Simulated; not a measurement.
CuCl (zinc blende): measured values beside static-lattice DFT from the program (plane waves, PAW), each functional on its own relaxed cell.

Basis and source of the measured values:
- a, V: 0 K or low temperature; extrapolated to low temperature; as given in arXiv:1206.3780
- B₀: temperature not stated; as given in Abhijith M. Gopakumar, M. K. Gupta, R. Mittal et al., Physical Chemistry Chemical Physics (2017), arXiv:1612.07068
- gap: 0 K or low temperature; 2 K; as given in arXiv:1206.3780
- ε∞: room temperature; as given in Albert Feldman, Deane Horowitz, Journal of the Optical Society of America (1969), doi:10.1364/josa.59.001406
- ΔH_f: room temperature; 298 K; as given in CRC Handbook of Chemistry and Physics, Standard Thermodynamic Properties of Chemical Substances

| quantity | measured | PBEsol | r²SCAN |
|---|---|---|---|
| a (Å) | 5.409 | ? | 5.357 |
| V (Å³/atom) | 19.79 | ? | 19.22 |
| B₀ (GPa) | 38.1 | ? | 56.9 |
| gap (eV) | 3.39 | ? | 0.96 |
| ε∞ | 3.61 | ? | 4.50 |
| ΔH_f (eV/atom) | -0.71 | ? | -0.50 |

Task: Complete the blanks.

Result: 
- a (Å), PBEsol: 5.290
- V (Å³/atom), PBEsol: 18.50
- B₀ (GPa), PBEsol: 62.9
- gap (eV), PBEsol: 0.55
- ε∞, PBEsol: 5.59
- ΔH_f (eV/atom), PBEsol: -0.37

Where the basis is not the static lattice, differences also hold thermal and zero-point effects, which the calculations leave out.

All cells were relaxed under the symmetry of their starts (and spin orders); stability against distortions was not tested throughout. Rows with no word on spin ran without spin polarisation.

Potentials: the earlier of the program's two PAW sets. The files were generated under PBE; for other functionals the program regenerates the frozen cores, and for LDA and PBEsol the local potential too.

The program is a plane-wave DFT code.

Formation energies count from the lowest solids of the elements computed at the same level, not from gases.
